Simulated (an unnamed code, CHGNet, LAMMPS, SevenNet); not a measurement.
## How well does each level of theory give the transverse phonon frequency at L of fcc Pb?

Reference value: 30 cm⁻¹ (measured, temperature not stated, no zero-point or thermal correction; as tabulated in Savrasov and Savrasov (1996), arXiv:cond-mat/9604124).

Q: What do Lennard-Jones jacobson2022, CHGNet 0.3.0, SevenNet-0, SevenNet-l3i5, r²SCAN give, and how far is each from the reference?

A: 
```json
[
 {"level (code)": "Lennard-Jones jacobson2022 (LAMMPS)", "value (cm⁻¹)": "70", "cell (Å³/atom)": "29.79", "difference (%)": "+133"},
 {"level (code)": "CHGNet 0.3.0 (CHGNet)", "value (cm⁻¹)": "16", "cell (Å³/atom)": "32.14", "difference (%)": "-47"},
 {"level (code)": "SevenNet-0 (SevenNet)", "value (cm⁻¹)": "19", "cell (Å³/atom)": "31.97", "difference (%)": "-37"},
 {"level (code)": "SevenNet-l3i5 (SevenNet)", "value (cm⁻¹)": "17", "cell (Å³/atom)": "31.99", "difference (%)": "-43"},
 {"level (code)": "r²SCAN (unnamed code)", "value (cm⁻¹)": "29", "cell (Å³/atom)": "31.13", "difference (%)": "-3.3"}
]
```

Closest of these to the reference: r²SCAN (-3.3 %). Lennard-Jones jacobson2022 (+133 %) lies farthest from it. Of these only r²SCAN lands within 5 %.

The reference has no zero-point or thermal correction, while the calculations are for a static lattice, so the differences are not the levels' errors alone.  Density-functional levels without +SOC have no spin–orbit coupling. Each level is taken at its own relaxed cell. The unnamed code's density-functional and Hartree–Fock values are scalar-relativistic unless marked +SOC, with PAW data made under PBE.

Empirical potentials (Lennard-Jones jacobson2022) are fitted to chosen data, which need not cover the solid at hand: agreement can be built in, and what lay outside the fit can be far off. Machine-learned potentials (CHGNet 0.3.0, SevenNet-0, SevenNet-l3i5) are trained on DFT data, which may include these solids.

Differences are worked out from the printed values.

The unnamed code is a first-principles code.
